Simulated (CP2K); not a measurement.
# HF (hydrogen fluoride) at PBE/TZV2P-MOLOPT-PBE-GTH (core potential), part 2 of 2

CP2K 2026.2.

## Step 3: The triplet, same level

molecule.inp

```
&FORCE_EVAL
    METHOD QS
    &DFT
        BASIS_SET_FILE_NAME BASIS_MOLOPT_UZH
        POTENTIAL_FILE_NAME POTENTIAL_UZH
        MULTIPLICITY 3
        UKS T
        &QS
            METHOD GPW
            EPS_DEFAULT 1.0E-10
        &END QS
        &MGRID
            CUTOFF 400
            REL_CUTOFF 50
            NGRIDS 4
        &END MGRID
        &POISSON
            PERIODIC NONE
            POISSON_SOLVER MULTIPOLE
        &END POISSON
        &SCF
            SCF_GUESS ATOMIC
            EPS_SCF 1.0E-06
            MAX_SCF 40
            &OT
                MINIMIZER CG
                PRECONDITIONER FULL_SINGLE_INVERSE
                LINESEARCH 3PNT
            &END OT
            &OUTER_SCF
                EPS_SCF 1.0E-06
                MAX_SCF 10
            &END OUTER_SCF
        &END SCF
        &XC
            &XC_FUNCTIONAL PBE
            &END XC_FUNCTIONAL
        &END XC
        &PRINT
            &MOMENTS
                PERIODIC F
                REFERENCE COM
                MAX_MOMENT 1
            &END MOMENTS
            &MO_CUBES
                NLUMO 1
                NHOMO -1
                WRITE_CUBE F
            &END MO_CUBES
            &HIRSHFELD OFF
            &END HIRSHFELD
        &END PRINT
    &END DFT
    &SUBSYS
        &CELL
            ABC 7.8 7.3 7.4
            PERIODIC NONE
        &END CELL
        &COORD
            F      3.510000     3.794600     3.503600
            H      4.290000     3.505400     3.896400
        &END COORD
        &KIND F
            BASIS_SET TZV2P-MOLOPT-PBE-GTH-q7
            POTENTIAL GTH-PBE-q7
        &END KIND
        &KIND H
            BASIS_SET TZV2P-MOLOPT-PBE-GTH-q1
            POTENTIAL GTH-PBE-q1
        &END KIND
    &END SUBSYS
&END FORCE_EVAL
&GLOBAL
    PROJECT_NAME molecule
    RUN_TYPE ENERGY
    PRINT_LEVEL MEDIUM
&END GLOBAL
```

Command:

```
$ OMP_NUM_THREADS=1 cp2k.psmp molecule.inp > molecule.out
```

The program printed:

```text
CP2K| version string:                                       CP2K version 2026.2
 CP2K| Input file name                                              molecule.inp

 GLOBAL| Basis set file name                                    BASIS_MOLOPT_UZH
 GLOBAL| Potential file name                                       POTENTIAL_UZH
 GLOBAL| Coordinate file name                                      __STD_INPUT__
 GLOBAL| Method name                                                        CP2K
 GLOBAL| Project name                                                   molecule
 GLOBAL| Run type                                                         ENERGY
 GLOBAL| FFT library                                                       FFTW3
 GLOBAL| Diagonalization library                                       ScaLAPACK
 GLOBAL| Global print level                                               MEDIUM
 GLOBAL| Total number of message passing processes                             1
 GLOBAL| Number of threads for this process                                    1
 GLOBAL| CPU model name                                                  UNKNOWN

 CELL| Volume [angstrom^3]:                                           421.356000
 CELL| Vector a [angstrom]:       7.800     0.000     0.000   |a| =     7.800000
 CELL| Vector b [angstrom]:       0.000     7.300     0.000   |b| =     7.300000
 CELL| Vector c [angstrom]:       0.000     0.000     7.400   |c| =     7.400000
 CELL| Angle (b,c), alpha [degree]:                                    90.000000
 CELL| Angle (a,c), beta  [degree]:                                    90.000000
 CELL| Angle (a,b), gamma [degree]:                                    90.000000
 CELL| Numerically orthorhombic:                                             YES
 CELL| Periodicity                                                          NONE

 GENERATE|  Preliminary Number of Bonds generated:                             0
 GENERATE|  Achieved consistency in connectivity generation.

 PW_GRID| Information for grid number                                          1
 PW_GRID| Cutoff [a.u.]                                                     52.3
 PW_GRID| spherical cutoff:                                                   NO
 PW_GRID|   Bounds   1              0      49                Points:          50
 PW_GRID|   Bounds   2              0      49                Points:          50
 PW_GRID|   Bounds   3              0      49                Points:          50
 PW_GRID| Volume element (a.u.^3)  0.2275E-01     Volume (a.u.^3)      2843.4513
 PW_GRID| Grid span                                                    HALFSPACE

 DFT| Spin unrestricted (spin-polarized) Kohn-Sham calculation               UKS
 DFT| Multiplicity                                                             3
 DFT| Number of spin states                                                    2
 DFT| Charge                                                                   0
 DFT| Self-interaction correction (SIC)                                       NO
 DFT| Cutoffs: density                                              1.000000E-10
 DFT|          gradient                                             1.000000E-10
 DFT|          tau                                                  1.000000E-10
 DFT|          cutoff_smoothing_range                               0.000000E+00
 DFT| XC density smoothing                                                  NONE
 DFT| XC derivatives                                                          PW

 FUNCTIONAL| PBE:

 QS| Method:                                                                 GPW
 QS| Density plane wave grid type                        NON-SPHERICAL FULLSPACE
 QS| Number of grid levels:                                                    4
 QS| Density cutoff [a.u.]:                                                200.0
 QS| Multi grid cutoff [a.u.]: 1) grid level                               200.0
 QS|                           2) grid level                                66.7
 QS|                           3) grid level                                22.2
 QS|                           4) grid level                                 7.4
 QS| Grid level progression factor:                                          3.0
 QS| Relative density cutoff [a.u.]:                                        25.0
 QS| Interaction thresholds: eps_pgf_orb:                                1.0E-05
 QS|                         eps_filter_matrix:                          0.0E+00
 QS|                         eps_core_charge:                            1.0E-12
 QS|                         eps_rho_gspace:                             1.0E-10
 QS|                         eps_rho_rspace:                             1.0E-10
 QS|                         eps_gvg_rspace:                             1.0E-05
 QS|                         eps_ppl:                                    1.0E-02
 QS|                         eps_ppnl:                                   1.0E-07

 ATOMIC KIND INFORMATION

  1. Atomic kind: F                                     Number of atoms:       1

     Orbital Basis Set                                   TZV2P-MOLOPT-PBE-GTH-q7

       Number of orbital shell sets:                                           1
       Number of orbital shells:                                               9
       Number of primitive Cartesian functions:                                5
[... 132 lines left out ...]
  Step     Update method      Time    Convergence         Total energy    Change
[... 9 lines left out ...]
  Decoupling Energy:                                               0.0001977607
[... 9 lines left out ...]
  Decoupling Energy:                                               0.0005556059
[... 9 lines left out ...]
  Decoupling Energy:                                               0.0005400524
[... 9 lines left out ...]
  Decoupling Energy:                                               0.0005455928
[... 9 lines left out ...]
  Decoupling Energy:                                               0.0005491443
[... 9 lines left out ...]
  Decoupling Energy:                                               0.0005488478
[... 9 lines left out ...]
  Decoupling Energy:                                               0.0005476402
[... 9 lines left out ...]
  Decoupling Energy:                                               0.0005476829
[... 9 lines left out ...]
  Decoupling Energy:                                               0.0005471251
[... 9 lines left out ...]
  Decoupling Energy:                                               0.0005466718
[... 9 lines left out ...]
  Decoupling Energy:                                               0.0005463963
[... 9 lines left out ...]
  Decoupling Energy:                                               0.0005477060
[... 9 lines left out ...]
  Decoupling Energy:                                               0.0005475674
[... 9 lines left out ...]
  Decoupling Energy:                                               0.0005474954
[... 9 lines left out ...]
  Decoupling Energy:                                               0.0005477988
[... 9 lines left out ...]
  Decoupling Energy:                                               0.0005476786
[... 9 lines left out ...]
  Decoupling Energy:                                               0.0005473937
[... 9 lines left out ...]
  Decoupling Energy:                                               0.0005472693
[... 9 lines left out ...]
  Decoupling Energy:                                               0.0005474842
[... 9 lines left out ...]
  Decoupling Energy:                                               0.0005484905
[... 9 lines left out ...]
  Decoupling Energy:                                               0.0005484326
[... 9 lines left out ...]
  Decoupling Energy:                                               0.0005478812
[... 9 lines left out ...]
  Decoupling Energy:                                               0.0005477808
[... 18 lines left out ...]
  Hartree energy:                                              27.65695600898614
[... 18 lines left out ...]
  Decoupling Energy:                                               0.0005475215
[... 9 lines left out ...]
  Decoupling Energy:                                               0.0005481397
[... 9 lines left out ...]
  Decoupling Energy:                                               0.0005478499
[... 9 lines left out ...]
  Decoupling Energy:                                               0.0005484137
[... 9 lines left out ...]
  Decoupling Energy:                                               0.0005492838
[... 9 lines left out ...]
  Decoupling Energy:                                               0.0005487741
[... 9 lines left out ...]
  Decoupling Energy:                                               0.0005481620
[... 9 lines left out ...]
  Decoupling Energy:                                               0.0005479812
[... 9 lines left out ...]
  Decoupling Energy:                                               0.0005480125
[... 9 lines left out ...]
  Decoupling Energy:                                               0.0005480236
[... 9 lines left out ...]
  Decoupling Energy:                                               0.0005480529
[... 9 lines left out ...]
  Decoupling Energy:                                               0.0005481169
[... 9 lines left out ...]
  Decoupling Energy:                                               0.0005481437
[... 9 lines left out ...]
  Decoupling Energy:                                               0.0005481077
[... 9 lines left out ...]
  Decoupling Energy:                                               0.0005480462
[... 9 lines left out ...]
  Decoupling Energy:                                               0.0005480470
[... 9 lines left out ...]
  Decoupling Energy:                                               0.0005480382
     - OT LS       0.19E+00    0.5                      -24.4638844087
  Decoupling Energy:                                               0.0005480389
    28 OT CG       0.15E+00    0.8     0.00000234       -24.4638844087 -1.82E-10
  Decoupling Energy:                                               0.0005480351
     - OT LS       0.21E+00    0.5                      -24.4638844088
  Decoupling Energy:                                               0.0005480336
     - OT LS       0.87E-01    0.5                      -24.4638844086
  Decoupling Energy:                                               0.0005480367
    29 OT CG       0.70E-01    0.8     0.00000113       -24.4638844088 -8.18E-11
  Decoupling Energy:                                               0.0005480366
     - OT LS       0.98E-01    0.5                      -24.4638844088
  Decoupling Energy:                                               0.0005480366
     - OT LS       0.21E+00    0.5                      -24.4638844088
  Decoupling Energy:                                               0.0005480364
    30 OT CG       0.17E+00    0.8     0.00000060       -24.4638844088 -4.71E-11

  *** SCF run converged in    30 steps ***

  Electronic density on regular grids:         -8.0000000119       -0.0000000119
  Core density on regular grids:                7.9999999998       -0.0000000002
  Total charge density on r-space grids:       -0.0000000120
  Total charge density g-space grids:          -0.0000000120

  Overlap energy of the core charge distribution:               0.00000001333788
  Self energy of the core charge distribution:                -65.75958224545158
  Core Hamiltonian energy:                                     18.53174204975124
  Hartree energy:                                              27.65678611675856
  Exchange-correlation energy:                                 -4.89283034323657

  Total energy:                                               -24.46388440884047

  outer SCF iter =    2 RMS gradient =   0.60E-06 energy =        -24.4638844088
  outer SCF loop converged in   2 iterations or  206 steps

  Integrated spin density:                                          2.0000000313
  Integrated absolute spin density:                                 2.0090406557
  Ideal and single determinant S**2 :                    2.000000       2.001344

 !-----------------------------------------------------------------------------!
                     Mulliken Population Analysis

 #  Atom  Element  Kind  Atomic population (alpha,beta) Net charge  Spin moment
       1     F        1         3.294054     2.769993     0.935953     0.524061
       2     H        2         1.705946     0.230007    -0.935953     1.475939
 # Total charge and spin        5.000000     3.000000     0.000000     2.000000

 !-----------------------------------------------------------------------------!

 ELECTRIC/MAGNETIC MOMENTS
  Reference Point [Bohr]              6.70719967      7.14322111      6.65824153
  Charges
    Electronic=     -8.00000000    Core=     8.00000000    Total=     0.00000000
  Dipoles are based on the traditional operator.
  Dipole moment [Debye]
    X= -0.2194060E+01 Y=  0.8173476E+00 Z= -0.1112381E+01  Total=      2.5921710

  Eigenvalues of the occupied subspace spin            1
 ---------------------------------------------
      -1.34175568     -0.68558057     -0.66055284     -0.56272676
      -0.06021753
 Fermi Energy [eV] :   -1.638602

  Eigenvalues of the occupied subspace spin            2
 ---------------------------------------------
      -1.25395975     -0.63919811     -0.52761247
 Fermi Energy [eV] :  -14.357065

  Using OT eigensolver for additional unoccupied orbitals spin            1
  Lowest Eigenvalues of the unoccupied subspace spin            1
 -----------------------------------------------------
 OT| Eigensolver reached convergence in 71 iterations
       0.17502385

  Using OT eigensolver for additional unoccupied orbitals spin            2
  Lowest Eigenvalues of the unoccupied subspace spin            2
 -----------------------------------------------------
 OT| Eigensolver reached convergence in 63 iterations
      -0.47117161

 HOMO - LUMO gap [eV] :    6.401243
 HOMO - LUMO gap [eV] :    1.535834

 ENERGY| Total FORCE_EVAL ( QS ) energy [hartree]            -24.463884408840467

 MEMORY| Estimated peak process memory [MiB]                                 508

 -------------------------------------------------------------------------------
 ----                             MULTIGRID INFO                            ----
 -------------------------------------------------------------------------------
 count for grid        1:          13856          cutoff [a.u.]          200.00
 count for grid        2:           4575          cutoff [a.u.]           66.67
 count for grid        3:           3780          cutoff [a.u.]           22.22
 count for grid        4:            664          cutoff [a.u.]            7.41
 total gridlevel count  :          22875

 -------------------------------------------------------------------------------
 -                                                                             -
 -                                T I M I N G                                  -
 -                                                                             -
 -------------------------------------------------------------------------------
 SUBROUTINE                       CALLS  ASD         SELF TIME        TOTAL TIME
                                MAXIMUM       AVERAGE  MAXIMUM  AVERAGE  MAXIMUM
 CP2K                                 1  1.0    0.051    0.051  120.566  120.566
 qs_energies                          1  2.0    0.000    0.000  120.337  120.337
 scf_env_do_scf                       1  3.0    0.000    0.000  119.572  119.572
 scf_env_do_scf_inner_loop          206  4.0    0.016    0.016  118.131  118.131
 qs_ks_update_qs_env                208  5.0    0.002    0.002   93.204   93.204
 rebuild_ks_matrix                  206  6.0    0.001    0.001   93.192   93.192
 qs_ks_build_kohn_sham_matrix       206  7.0    0.022    0.022   93.191   93.191
 qs_vxc_create                      206  8.0    0.003    0.003   82.521   82.521
 xc_rho_set_and_dset_create         206 10.0    1.135    1.135   65.746   65.746
 fft_wrap_pw1pw2                   4497 10.0    0.066    0.066   64.226   64.226
 fft_wrap_pw1pw2_200               2835 11.7    0.252    0.252   61.658   61.658
 fft3d_s                           4498 12.0   44.698   44.698   44.715   44.715
 xc_exc_calc                        136  9.0    0.329    0.329   43.348   43.348
 xc_vxc_pw_create                    70  9.0    0.518    0.518   39.170   39.170
 xc_functional_eval                 206 11.0    0.002    0.002   38.873   38.873
 -------------------------------------------------------------------------------

 -------------------------------------------------------------------------------
```

It took 2 min on 1 thread of Arm Neoverse V1, shared host; peak memory 0.5 GiB.

## Step 4: What came out

The summary covers parts 1 to 2.

Level: PBE/TZV2P-MOLOPT-PBE-GTH (core potential).

```
                                        quantity         value
                           singlet: total energy  -24.84363 Eh
                          singlet: dipole moment        1.75 D
                            singlet: HOMO energy      -9.58 eV
                            singlet: LUMO energy       0.08 eV
                          singlet: HOMO–LUMO gap       9.66 eV
                           triplet: total energy  -24.46388 Eh
                          triplet: dipole moment        2.59 D
     triplet: HOMO energy (highest over α and β)      -1.64 eV
                                   triplet: ⟨S²⟩         2.001
vertical energy of the triplet above the singlet     10.333 eV
```

**Reading.** At this shape the triplet lies 10.33 eV (997 kJ/mol) above the singlet. At PBE/TZV2P-MOLOPT-PBE-GTH: The measured dipole moment is 1.82 D (NIST CCCBDB); the computed value is 0.07 D (4 %) too low.
